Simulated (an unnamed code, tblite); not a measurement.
**The cluster Cu₂O₂: spin-state energies by level**

Is the singlet the ground state of the cluster Cu₂O₂? Other spin states are computed and compared level by level.

Method: as each input shows; program: unnamed code, Gaussian basis.

Plan: triplet, relaxed (GFN1-xTB, GFN2-xTB, PBE0-D4/def2-TZVP, PBE-D4/def2-TZVP, r2SCAN-D4/def2-TZVP, ωB97X-V/def2-TZVP, B3LYP-D4/def2-TZVP, LC-ωPBE/def2-TZVP, BLYP-D4/def2-TZVP, HF/def2-TZVP, HF/6-31G, B3LYP-D4/6-31G, RPA/def2-TZVP); quintet, relaxed (GFN1-xTB, GFN2-xTB, PBE0-D4/def2-TZVP, PBE-D4/def2-TZVP, r2SCAN-D4/def2-TZVP, ωB97X-V/def2-TZVP, B3LYP-D4/def2-TZVP, LC-ωPBE/def2-TZVP, BLYP-D4/def2-TZVP, HF/def2-TZVP, HF/6-31G, B3LYP-D4/6-31G, RPA/def2-TZVP); broken-symmetry singlet, at the geometry of the singlet (PBE0-D4/def2-TZVP, PBE-D4/def2-TZVP, r2SCAN-D4/def2-TZVP); the singlet's energies come from earlier runs.

## 1. The relaxed structure

The singlet was relaxed beforehand with PBE0-D4/def2-SVP. At that level it is the lowest of the isomers that a small search found.

4 atoms, charge 0, spin multiplicity 1.

Atoms are counted from 1 here; the program's logs count them from 0.

Bond lengths: Cu1–O3 1.801 Å, Cu1–O4 1.801 Å, Cu2–O3 1.801 Å, Cu2–O4 1.801 Å. Angles: O3–Cu1–O4 98.8°, O3–Cu2–O4 98.8°, Cu1–O3–Cu2 81.2°, Cu1–O4–Cu2 81.2°.

No spin-orbit coupling is included.

## 2. Relaxing the triplet

in.yaml

```yaml
crystal:
  periodic: [false, false, false]
  atoms:
    - {symbol: Cu, position_ang: [1.159092, -0.155766, 0.071812]}
    - {symbol: Cu, position_ang: [-1.159092, 0.155733, -0.071820]}
    - {symbol: O, position_ang: [0.125746, 0.326330, -1.321898]}
    - {symbol: O, position_ang: [-0.125756, -0.326297, 1.321905]}
basis:
  gaussian: {orbitals: def2-SVP}
magnetization: {spin_polarized: true, initial_magnetization: 2}
hamiltonian: {xc: pbe0, dispersion: d4}
scf: {omitted_lower_state_checks: [starts]}
output: {orbitals: {seedname: orbitals}}
relax: {f_tol: 0.02, max_steps: 100}
```

On the command line:

```console
$ dft run in.yaml --threads 4 --pin off --events-out ev --progress --plain --max-ram 3916MiB
```

Output, cut to the lines that bear on the results:

```text
Functional definition: PBE0
  name "PBE0"
  cite "Adamo & Barone, J. Chem. Phys. 110, 6158 (1999) doi:10.1063/1.478522"
  cite "Perdew, Burke & Ernzerhof, Phys. Rev. Lett. 77, 3865 (1996) doi:10.1103/PhysRevLett.77.3865"
  parent pbe
[...]
1046 factors; integrals over basis functions are off by at most 4.8e-4 eV
[...]
mean field -93339.06602844 eV, -3430.1474090538 hartree, gradient 3.5e-7 eV, S^2 2.036123; 0 other end points of the search recorded, 0 dependent functions left out
[...]
reference -93339.06608078 eV, -3430.1474109773 hartree; 38, 36 occupied and 52, 54 virtual orbitals, 1046 factors
[...]
mean field -93339.14469905 eV, -3430.1503001454 hartree, gradient 5.0e-6 eV, S^2 2.040374; 0 other end points of the search recorded, 0 dependent functions left out
[...]
reference -93339.14475058 eV, -3430.1503020392 hartree; 38, 36 occupied and 52, 54 virtual orbitals, 1046 factors
Total energy: -93339.23295327 eV, -3430.1535434284 hartree
Atom 0 at     1.151990    -0.154345     0.071487 Å, force    -0.006655    -0.001267    -0.000946 eV/Å
Atom 1 at    -1.151890     0.155232    -0.071259 Å, force     0.006145    -0.002987    -0.000153 eV/Å
Atom 2 at     0.131421     0.340726    -1.382198 Å, force     0.000501     0.002765    -0.002034 eV/Å
Atom 3 at    -0.131531    -0.341613     1.381968 Å, force     0.000009     0.001490     0.003132 eV/Å
Dipole moment:     0.000107     0.000899     0.000232 e Å
Checks for a lower state left out: starts
```

It took 25 s on 4 threads of Arm Neoverse V2, shared host.

The steps of the relaxation:

```csv
step,energy from step 1 (eV),largest force component (eV/Å)
1,0.0000,1.3202
2,-0.0547,0.7059
3,-0.0753,0.2242
4,-0.0780,0.0067
```

Distances of close pairs at the start and the end, largest changes first:

```csv
bond,before (Å),after (Å),change (Å)
Cu2–O3,1.801,1.844,+0.043
Cu2–O4,1.801,1.844,+0.043
Cu1–O3,1.801,1.844,+0.043
Cu1–O4,1.801,1.844,+0.043
Cu1–Cu2,2.343,2.329,-0.014
```

## 3. Triplet, first pass, PBE0-D4/def2-SVP

start.molden holds the orbitals of an earlier run on this state, given as this run's starting guess.

in.yaml

```yaml
crystal:
  periodic: [false, false, false]
  atoms:
    - {symbol: Cu, position_ang: [1.151990, -0.154345, 0.071487]}
    - {symbol: Cu, position_ang: [-1.151890, 0.155232, -0.071259]}
    - {symbol: O, position_ang: [0.131421, 0.340726, -1.382198]}
    - {symbol: O, position_ang: [-0.131531, -0.341613, 1.381968]}
basis:
  gaussian: {orbitals: def2-SVP, initial_orbitals: start.molden}
magnetization: {spin_polarized: true, initial_magnetization: 2}
hamiltonian: {xc: pbe0, dispersion: d4}
output: {orbitals: {seedname: orbitals}}
```

Launched as before.

Output, cut to the lines that bear on the results:

```text
Functional definition: PBE0
  name "PBE0"
  cite "Adamo & Barone, J. Chem. Phys. 110, 6158 (1999) doi:10.1063/1.478522"
  cite "Perdew, Burke & Ernzerhof, Phys. Rev. Lett. 77, 3865 (1996) doi:10.1103/PhysRevLett.77.3865"
  parent pbe
[...]
948 factors; integrals over basis functions are off by at most 1.1e-3 eV
[...]
mean field -93339.14442256 eV, -3430.1502899846 hartree, gradient 1.1e-6 eV, S^2 2.040374; 8 other end points of the search recorded, 0 dependent functions left out
reference -93339.14447409 eV, -3430.1502918784 hartree; 38, 36 occupied and 52, 54 virtual orbitals, 948 factors
Total energy: -93339.23267678 eV, -3430.1535332675 hartree
```

Run time: 13 s. Hardware: 4 threads of Arm Neoverse V2, shared host.

HOMO -6.17 eV, LUMO -3.50 eV (over both spins); ⟨S²⟩ 2.040 (pure: 2.00).

## 4. Triplet, GFN1-xTB

Tight binding, by tblite at 300 K electronic temperature and without a spin-polarisation term:

```python
tblite.interface.Calculator('GFN1-xTB', numbers, positions, charge=0, uhf=2).singlepoint()
```

Energy -497.1905 eV.

## 5. Triplet, GFN2-xTB

Tight binding, by tblite at 300 K electronic temperature and without a spin-polarisation term:

```python
tblite.interface.Calculator('GFN2-xTB', numbers, positions, charge=0, uhf=2).singlepoint()
```

Energy -429.3496 eV.

## 6. Triplet, PBE0-D4/def2-TZVP

in.yaml: that of step 3 with these lines changed.

```diff
@@ -8,5 +8,6 @@
 basis:
-  gaussian: {orbitals: def2-SVP, initial_orbitals: start.molden}
+  gaussian: {orbitals: def2-TZVP, initial_orbitals: start.molden}
 magnetization: {spin_polarized: true, initial_magnetization: 2}
 hamiltonian: {xc: pbe0, dispersion: d4}
+scf: {omitted_lower_state_checks: [starts]}
 output: {orbitals: {seedname: orbitals}}
```

Launched as before.

Output, cut to the lines that bear on the results:

```text
Functional definition: PBE0
  name "PBE0"
  cite "Adamo & Barone, J. Chem. Phys. 110, 6158 (1999) doi:10.1063/1.478522"
  cite "Perdew, Burke & Ernzerhof, Phys. Rev. Lett. 77, 3865 (1996) doi:10.1103/PhysRevLett.77.3865"
  parent pbe
[...]
1346 factors; integrals over basis functions are off by at most 7.7e-4 eV
[...]
mean field -93357.29162406 eV, -3430.8171873393 hartree, gradient 5.1e-7 eV, S^2 2.044418; 0 other end points of the search recorded, 0 dependent functions left out
reference -93357.29165946 eV, -3430.8171886399 hartree; 38, 36 occupied and 114, 116 virtual orbitals, 1346 factors
Total energy: -93357.37986215 eV, -3430.8204300291 hartree
Checks for a lower state left out: starts
```

Wall time 8 s (4 threads of Arm Neoverse V2, shared host); peak memory 0.62 GiB.

Report: HOMO -6.63 eV, LUMO -3.98 eV (over both spins); ⟨S²⟩ 2.044 (pure: 2.00).

## 7. Triplet, PBE-D4/def2-TZVP

in.yaml: that of step 6 with these lines changed.

```diff
@@ -10,3 +10,3 @@
 magnetization: {spin_polarized: true, initial_magnetization: 2}
-hamiltonian: {xc: pbe0, dispersion: d4}
+hamiltonian: {xc: pbe, dispersion: d4}
 scf: {omitted_lower_state_checks: [starts]}
```

Same command.

Output, cut to the lines that bear on the results:

```text
Functional definition: PBE
  name "PBE"
  cite "Perdew, Burke & Ernzerhof, Phys. Rev. Lett. 77, 3865 (1996) doi:10.1103/PhysRevLett.77.3865"
  parent pbe
[...]
1208 factors; their error is unknown
[...]
mean field -93358.87359364 eV, -3430.8753236489 hartree, gradient 1.5e-5 eV, S^2 2.014203; 0 other end points of the search recorded, 0 dependent functions left out
reference -93358.87364115 eV, -3430.8753253949 hartree; 38, 36 occupied and 114, 116 virtual orbitals, 1208 factors
Total energy: -93358.97984452 eV, -3430.8792282966 hartree
Checks for a lower state left out: starts
```

Wall time 2.8 s (4 threads of Arm Neoverse V2, shared host).

HOMO -5.30 eV, LUMO -5.06 eV (over both spins); ⟨S²⟩ 2.014 (pure: 2.00).

## 8. Triplet, r2SCAN-D4/def2-TZVP

in.yaml: that of step 7 with these lines changed.

```diff
@@ -10,3 +10,3 @@
 magnetization: {spin_polarized: true, initial_magnetization: 2}
-hamiltonian: {xc: pbe, dispersion: d4}
+hamiltonian: {xc: r2scan, dispersion: d4}
 scf: {omitted_lower_state_checks: [starts]}
```

Same command.

Output, cut to the lines that bear on the results:

```text
Functional definition: r2SCAN
  name "r2SCAN"
  cite "Furness, Kaplan, Ning, Perdew & Sun, J. Phys. Chem. Lett. 11, 8208 (2020) doi:10.1021/acs.jpclett.0c02405"
  cite "Furness, Kaplan, Ning, Perdew & Sun, J. Phys. Chem. Lett. 11, 9248 (2020) doi:10.1021/acs.jpclett.0c03077"
  parent r2scan
[...]
1208 factors; their error is unknown
[...]
mean field -93373.42097157 eV, -3431.4099299274 hartree, gradient 2.0e-5 eV, S^2 2.031757; 0 other end points of the search recorded, 0 dependent functions left out
reference -93373.42099136 eV, -3431.4099306546 hartree; 38, 36 occupied and 114, 116 virtual orbitals, 1208 factors
Total energy: -93373.44202203 eV, -3431.4107035174 hartree
Checks for a lower state left out: starts
```

Wall time 8 s (4 threads of Arm Neoverse V2, shared host).

HOMO -5.52 eV, LUMO -4.85 eV (over both spins); ⟨S²⟩ 2.032 (pure: 2.00).

## 9. Triplet, ωB97X-V/def2-TZVP

in.yaml: that of step 8 with these lines changed.

```diff
@@ -10,3 +10,3 @@
 magnetization: {spin_polarized: true, initial_magnetization: 2}
-hamiltonian: {xc: r2scan, dispersion: d4}
+hamiltonian: {xc: {name: wB97X-V}}
 scf: {omitted_lower_state_checks: [starts]}
```

Launched as before.

Output, cut to the lines that bear on the results:

```text
Functional definition: wB97X-V
  name "wB97X-V"
  cite "Mardirossian & Head-Gordon, Phys. Chem. Chem. Phys. 16, 9904 (2014) doi:10.1039/C3CP54374A"
  cite "Becke, J. Chem. Phys. 107, 8554 (1997) doi:10.1063/1.475007"
  cite "Vydrov & Van Voorhis, J. Chem. Phys. 133, 244103 (2010) doi:10.1063/1.3521275"
[...]
      + integral(e_c_pw_opposite_spin*poly(b97_u_opposite, cos0, cos1)) + vv10(b, c)
[...]
1346 factors; integrals over basis functions are off by at most 7.7e-4 eV
212 factors; integrals over basis functions are off by at most 1.6e-5 eV
[...]
mean field -93364.46901671 eV, -3431.0809516542 hartree, gradient 1.0e-5 eV, S^2 2.031474; 3 other end points of the search recorded, 0 dependent functions left out
reference -93364.46901464 eV, -3431.0809515778 hartree; 38, 36 occupied and 114, 116 virtual orbitals, 1346 factors
Total energy: -93364.46901464 eV, -3431.0809515778 hartree
Checks for a lower state left out: starts
```

Wall time 55 s (4 threads of Arm Neoverse V2, shared host); peak memory 0.84 GiB.

From the report: HOMO -9.04 eV, LUMO -1.63 eV (over both spins); ⟨S²⟩ 2.031 (pure: 2.00); the next solution that the search met lies 0.061 eV higher.

## 10. Triplet, B3LYP-D4/def2-TZVP

in.yaml: that of step 9 with these lines changed.

```diff
@@ -10,3 +10,3 @@
 magnetization: {spin_polarized: true, initial_magnetization: 2}
-hamiltonian: {xc: {name: wB97X-V}}
+hamiltonian: {xc: {name: B3LYP}, dispersion: d4}
 scf: {omitted_lower_state_checks: [starts]}
```

Same command.

Output, cut to the lines that bear on the results:

```text
Functional definition: B3LYP
  name "B3LYP"
  cite "Stephens, Devlin, Chabalowski & Frisch, J. Phys. Chem. 98, 11623 (1994) doi:10.1021/j100096a001"
  cite "Becke, Phys. Rev. A 38, 3098 (1988) doi:10.1103/PhysRevA.38.3098"
  cite "Lee, Yang & Parr, Phys. Rev. B 37, 785 (1988) doi:10.1103/PhysRevB.37.785"
  cite "Vosko, Wilk & Nusair, Can. J. Phys. 58, 1200 (1980) doi:10.1139/p80-159"
[...]
1346 factors; integrals over basis functions are off by at most 7.7e-4 eV
[...]
mean field -93377.82905862 eV, -3431.5719241383 hartree, gradient 1.6e-5 eV, S^2 2.035888; 0 other end points of the search recorded, 0 dependent functions left out
reference -93377.82928929 eV, -3431.5719326156 hartree; 38, 36 occupied and 114, 116 virtual orbitals, 1346 factors
Total energy: -93378.00624662 eV, -3431.5784356775 hartree
Checks for a lower state left out: starts
```

Run time: 6 s. Hardware: 4 threads of Arm Neoverse V2, shared host; peak memory 0.55 GiB.

Report: HOMO -6.63 eV, LUMO -4.33 eV (over both spins); ⟨S²⟩ 2.036 (pure: 2.00).

## 11. Triplet, LC-ωPBE/def2-TZVP

in.yaml: that of step 10 with these lines changed.

```diff
@@ -10,3 +10,3 @@
 magnetization: {spin_polarized: true, initial_magnetization: 2}
-hamiltonian: {xc: {name: B3LYP}, dispersion: d4}
+hamiltonian: {xc: {name: LC-wPBE}}
 scf: {omitted_lower_state_checks: [starts]}
```

The command is unchanged.

Output, cut to the lines that bear on the results:

```text
Functional definition: LC-wPBE
  name "LC-wPBE"
  cite "Vydrov & Scuseria, J. Chem. Phys. 125, 234109 (2006) doi:10.1063/1.2409292"
  cite "Heyd & Scuseria, J. Chem. Phys. 120, 7274 (2004) doi:10.1063/1.1668634"
  cite "Ernzerhof & Perdew, J. Chem. Phys. 109, 3313 (1998) doi:10.1063/1.476928"
  cite "Perdew, Burke & Ernzerhof, Phys. Rev. Lett. 77, 3865 (1996) doi:10.1103/PhysRevLett.77.3865"
  parent pbe
[...]
1208 factors; their error is unknown
276 factors; integrals over basis functions are off by at most 5.2e-5 eV
[...]
mean field -93360.75898032 eV, -3430.9446103313 hartree, gradient 7.3e-6 eV, S^2 2.028286; 2 other end points of the search recorded, 0 dependent functions left out
reference -93360.75898032 eV, -3430.9446103316 hartree; 38, 36 occupied and 114, 116 virtual orbitals, 1208 factors
Total energy: -93360.75898032 eV, -3430.9446103316 hartree
Checks for a lower state left out: starts
```

Run time: 18 s. Hardware: 4 threads of Arm Neoverse V2, shared host.

HOMO -9.42 eV, LUMO -1.44 eV (over both spins); ⟨S²⟩ 2.028 (pure: 2.00); the next solution that the search met lies 0.104 eV higher.

## 12. Triplet, BLYP-D4/def2-TZVP

in.yaml: that of step 11 with these lines changed.

```diff
@@ -10,3 +10,3 @@
 magnetization: {spin_polarized: true, initial_magnetization: 2}
-hamiltonian: {xc: {name: LC-wPBE}}
+hamiltonian: {xc: {name: BLYP}, dispersion: d4}
 scf: {omitted_lower_state_checks: [starts]}
```

Launched as before.

Output, cut to the lines that bear on the results:

```text
Functional definition: BLYP
  name "BLYP"
  cite "Becke, Phys. Rev. A 38, 3098 (1988) doi:10.1103/PhysRevA.38.3098"
  cite "Lee, Yang & Parr, Phys. Rev. B 37, 785 (1988) doi:10.1103/PhysRevB.37.785"
[...]
1208 factors; their error is unknown
[...]
mean field -93381.24269092 eV, -3431.6973728115 hartree, gradient 1.9e-5 eV, S^2 2.014577; 0 other end points of the search recorded, 0 dependent functions left out
reference -93381.24299669 eV, -3431.6973840484 hartree; 38, 36 occupied and 114, 116 virtual orbitals, 1208 factors
Total energy: -93381.47838029 eV, -3431.7060342363 hartree
Checks for a lower state left out: starts
```

Wall time 2.7 s (4 threads of Arm Neoverse V2, shared host).

Report: HOMO -5.26 eV, LUMO -5.01 eV (over both spins); ⟨S²⟩ 2.015 (pure: 2.00).

## 13. Triplet, HF/def2-TZVP

in.yaml: that of step 12 with these lines changed.

```diff
@@ -10,3 +10,3 @@
 magnetization: {spin_polarized: true, initial_magnetization: 2}
-hamiltonian: {xc: {name: BLYP}, dispersion: d4}
+hamiltonian: {xc: hf}
 scf: {omitted_lower_state_checks: [starts]}
```

Launched as before.

Output, cut to the lines that bear on the results:

```text
Functional definition: HF
  name "HF"
  cite "Fock, Z. Phys. 61, 126 (1930) doi:10.1007/BF01340294"
  parent pbe
[...]
1346 factors; integrals over basis functions are off by at most 7.7e-4 eV
[...]
mean field -93268.62811042 eV, -3427.5588633113 hartree, gradient 8.0e-6 eV, S^2 2.029175; 0 other end points of the search recorded, 0 dependent functions left out
reference -93268.62811042 eV, -3427.5588633113 hartree; 38, 36 occupied and 114, 116 virtual orbitals, 1346 factors
Total energy: -93268.62811042 eV, -3427.5588633113 hartree
Checks for a lower state left out: starts
```

Run time: 6.5 s. Hardware: 4 threads of Arm Neoverse V2, shared host.

HOMO -9.51 eV, LUMO 0.94 eV (over both spins); ⟨S²⟩ 2.029 (pure: 2.00).

## 14. Triplet, HF/6-31G

in.yaml: that of step 13 with these lines changed.

```diff
@@ -8,3 +8,3 @@
 basis:
-  gaussian: {orbitals: def2-TZVP, initial_orbitals: start.molden}
+  gaussian: {orbitals: 6-31G}
 magnetization: {spin_polarized: true, initial_magnetization: 2}
```

The command is unchanged.

Output, cut to the lines that bear on the results:

```text
Functional definition: HF
  name "HF"
  cite "Fock, Z. Phys. 61, 126 (1930) doi:10.1007/BF01340294"
  parent pbe
[...]
733 factors; integrals over basis functions are off by at most 1.3e-3 eV
[...]
mean field -93250.60976198 eV, -3426.8967012194 hartree, gradient 4.7e-6 eV, S^2 2.836930; 0 other end points of the search recorded, 0 dependent functions left out
reference -93250.60976198 eV, -3426.8967012194 hartree; 38, 36 occupied and 38, 40 virtual orbitals, 733 factors
Total energy: -93250.60976198 eV, -3426.8967012194 hartree
Checks for a lower state left out: starts
```

Wall time 1.6 s (4 threads of Arm Neoverse V2, shared host).

Report: HOMO -6.53 eV, LUMO -0.13 eV (over both spins); ⟨S²⟩ 2.837 (pure: 2.00). Doubts: spin contamination.

(Part 1 of 3 ends here.)
